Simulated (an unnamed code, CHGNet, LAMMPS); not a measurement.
## Ladder of methods for the surface energy (computed: mean of the (100), (110) and (111) faces) of bcc Ta

Reference value: 2.90 J/m² (measured, temperature not stated, averaged over many facets (from liquid surface tension), our sources range from 2.90 to 3.15; as tabulated in Bhattarai et al. (2019), arXiv:1904.00263).

```json
[
 {"level (code)": "Lennard-Jones jacobson2022 (LAMMPS)", "value (J/m²)": "5.84", "difference (%)": "+101"},
 {"level (code)": "MEAM library.meam-Ta (LAMMPS)", "value (J/m²)": "2.39", "difference (%)": "-17.6"},
 {"level (code)": "CHGNet 0.3.0", "value (J/m²)": "2.23", "difference (%)": "-23"},
 {"level (code)": "SNAP Ta06A.snap (LAMMPS)", "value (J/m²)": "2.53", "difference (%)": "-12.8"},
 {"level (code)": "LDA (unnamed code)", "value (J/m²)": "2.86", "difference (%)": "-1.4"},
 {"level (code)": "PBE (unnamed code)", "value (J/m²)": "2.53", "difference (%)": "-12.8"},
 {"level (code)": "r²SCAN (unnamed code)", "value (J/m²)": "2.74", "difference (%)": "-5.5"}
]
```

Leaving aside Lennard-Jones jacobson2022 (doubt noted below): Once the reference is moved by up to 10.0 % (a margin picked here for doubts on the reference and the settings, and for temperature and zero-point motion) and values within 1.7 % count as equal, the nearest can be LDA (-1.4 %), r²SCAN (-5.5 %), SNAP Ta06A.snap (-12.8 %) or PBE (-12.8 %). Farthest off among them: CHGNet 0.3.0 (-23 %).

Density-functional levels without +SOC have no spin–orbit coupling. Computed faces are unreconstructed. Lennard-Jones jacobson2022: pair potentials favour close packing, so symmetry can be all that holds this lattice. Each level is taken at its own relaxed cell. The unnamed code's density-functional and Hartree–Fock values are scalar-relativistic unless marked +SOC, with PAW data made under PBE.

Empirical potentials (Lennard-Jones jacobson2022, MEAM library.meam-Ta) are fitted to chosen data: where that held the value shown, agreement is built in, and what lay outside the fit can be far off. Machine-learned potentials (CHGNet 0.3.0, SNAP Ta06A.snap) are trained on DFT data: a solid inside that data is no test of them.

Differences are worked out from the printed values.

The unnamed code is a program for electronic structure.
